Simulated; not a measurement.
## Computed properties of SnSe

SnSe:
```yaml
crystal:
  lattice:
    - [11.51299, 0.00000, 0.00000]
    - [0.00000, 4.17432, 0.00000]
    - [0.00000, 0.00000, 4.37175]
  atoms:
    - { symbol: Sn, position: [0.61868, 0.75000, 0.40737] }
    - { symbol: Sn, position: [0.38132, 0.25000, 0.59263] }
    - { symbol: Sn, position: [0.88132, 0.25000, 0.90737] }
    - { symbol: Sn, position: [0.11868, 0.75000, 0.09263] }
    - { symbol: Se, position: [0.14265, 0.25000, 0.52278] }
    - { symbol: Se, position: [0.85735, 0.75000, 0.47722] }
    - { symbol: Se, position: [0.35735, 0.75000, 0.02278] }
    - { symbol: Se, position: [0.64265, 0.25000, 0.97722] }
```

Space group Pnma (No. 62); conventional cell a = 11.5130 Å, b = 4.1743 Å, c = 4.3718 Å, α = 90.00°, β = 90.00°, γ = 90.00°.

Method: PBE+D3(BJ) in a plane-wave PAW code. The cell and atoms are relaxed at this level. Other levels are named where they apply.

### Cell and energy

```
Property                                                       Value
-----------------------------------------------------  -------------
Volume per atom                                             26.26 Å³
Density                                                   6.25 g/cm³
Formation energy from the elements (no fitted shifts)  -0.46 eV/atom
```

### Electronic structure

```
Item                                                                                                                                                                        Value
------------------------------------------------  -------------------------------------------------------------------------------------------------------------------------------
Band gap                                                                                                                                                       0.43 eV (indirect)
Valence-band maximum                                                     on the Γ–Z line, 70 % of the way from Γ (k = 0.000, 0.000, 0.352 in fractions of the reciprocal vectors)
Conduction-band minimum                           on the Y–Γ line, 35 % of the way from Y (k = 0.000, 0.327, 0.000 in fractions of the reciprocal vectors) (2 equivalent valleys)
Smallest direct gap on the standard path                                                                                                                                  0.53 eV
Electron effective mass                                                                                                                    0.063, 0.13, 3.1 mₑ (principal values)
Electron effective mass with spin–orbit coupling                                                                                           0.064, 0.13, 1.0 mₑ (principal values)
Hole effective mass                                                                                                                        0.13, 0.24, 0.55 mₑ (principal values)
Hole effective mass with spin–orbit coupling                                                                                               0.13, 0.24, 0.51 mₑ (principal values)
Gap with spin–orbit coupling                                                                                                                                              0.39 eV
```

Measured values beside these (the calculation is for a static lattice, so differences also hold thermal and zero-point effects unless the basis says static lattice):

| quantity | measured | PBE+D3(BJ) | basis and source |
|---|---|---|---|
| gap (eV) | 0.91 | 0.43 (0.39 with spin–orbit coupling) | compiled measured gap; kind and temperature not stated; temperature not stated; as given in Manish Kothakonda, Aaron D. Kaplan, Eric B. Isaacs et al., ACS Materials Au (2022), arXiv:2208.02841 |

The cell was relaxed with PBE+D3(BJ) under the symmetry of its start. The references are the lowest solids computed at this level, not always the standard phases. Scalar-relativistic: spin–orbit coupling is off unless named, which matters more the heavier the elements.

Potentials: the later of the program's two PAW sets.
